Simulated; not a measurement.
A-type hexagonal La₂O₃, relaxed (plane waves) with several semilocal functionals. Each gives its own volume and its own bulk modulus:

```tsv
level	V0 (Å³/atom)	bulk modulus B0 (GPa)	ln V0	ln B0
PBEsol	15.963	116.8	2.7703	4.7605
PBE-D4	16.241	112.8	2.7875	4.7256
PBE-D3(BJ)	16.257	112.8	2.7885	4.7256
r²SCAN	16.431	116.0	2.7992	4.7536
rVV10	16.819	112.0	2.8225	4.7185
BLYP	17.334	103.4	2.8527	4.6386
```

Task: Fit a straight line to ln B0 against ln V0. What does it predict for r²SCAN-D4, whose volume is 16.297 Å³/atom?

Result: With x = ln V0 and y = ln B0: means 2.80345 and 4.72040; Σ(Δx Δy) = -0.005696, Σ(Δx²) = 0.004383, so the slope is -1.30. At x = 2.7910 the line gives y = 4.72040 + (-1.30) × (2.7910 − 2.80345) = 4.7366, or 114.0 GPa. The run with r²SCAN-D4 gives 117.5 GPa, +3.1 % from the line. The rows used scatter about it by up to 2.8 %, while the largest value lies 13 % above the smallest.

Measured: 113 GPa (measured, 300 K, no zero-point or thermal correction; as tabulated in Santana et al. (2016), arXiv:1608.06321).

The program's density-functional and Hartree–Fock values are scalar-relativistic unless marked +SOC, with PAW data made under PBE.

The program is an electronic-structure code.
